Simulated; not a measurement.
## Computed properties of SbTeI

SbTeI:
```yaml
crystal:
  lattice:
    - [6.99117, 2.13187, 0.00000]
    - [-6.99117, 2.13187, 0.00000]
    - [-5.97418, 0.00000, 7.30098]
  atoms:
    - { symbol: Sb, position: [0.13168, 0.86832, 0.75674] }
    - { symbol: Sb, position: [0.86832, 0.13168, 0.24326] }
    - { symbol: Te, position: [0.17768, 0.82232, 0.09578] }
    - { symbol: Te, position: [0.82232, 0.17768, 0.90422] }
    - { symbol: I, position: [0.42048, 0.57952, 0.63625] }
    - { symbol: I, position: [0.57952, 0.42048, 0.36375] }
```

Space group C2/m (No. 12); conventional cell a = 13.9823 Å, b = 4.2637 Å, c = 9.4337 Å, α = 90.00°, β = 129.29°, γ = 90.00°.

Method: DFT-r²SCAN+D4 with PAW potentials. Structure relaxed to zero pressure with the same functional. Other levels are named where they apply.

**Cell and energy**

Volume per atom: 36.27 Å³
Density: 5.74 g/cm³
Formation energy from the elements (no fitted shifts): -0.26 eV/atom

**Electronic structure**

* **Band gap**: 0.95 eV (indirect)
* **Valence-band maximum**: on the Γ–C line, 23 % of the way from Γ (k = 0.068, 0.068, 0.000 in fractions of the reciprocal vectors)
* **Conduction-band minimum**: off the standard path, at k = (-0.120, 0.120, -0.391) in fractions of the reciprocal vectors
* **Smallest direct gap on the standard path**: 1.39 eV
* **Electron effective mass**: 0.18, 0.21, 1.0 mₑ (principal values)
* **Hole effective mass**: 0.54, 0.54, 0.99 mₑ (principal values)

**Charges**

- Bader charges: Sb +0.72, Te -0.27, I -0.45 e

Measured values beside these (the calculation is for a static lattice, so differences also hold thermal and zero-point effects unless the basis says static lattice):

| quantity | measured | r²SCAN+D4 | basis and source |
|---|---|---|---|
| gap (eV) | 1.28 | 0.95 (no spin–orbit coupling) | optical gap; temperature not stated; phase assumed; as given in Zhao Ran, Xinjiang Wang, Yuwei Li et al., npj Computational Materials (2018), arXiv:1808.07618 |

The first step of the workflow began from a Materials Project structure, measured or hypothetical; the Crystallography Open Database files this formula in space group No. 12, but the cells were not matched. Its standing as an ambient phase is unchecked. The cell was relaxed with r²SCAN+D4 under the symmetry of its start; its stability against distortions is not shown here. The references are the lowest solids computed at this level, not always the standard phases. Spin–orbit coupling is left out wherever it is not named.

Potentials: the later of the program's two PAW sets.
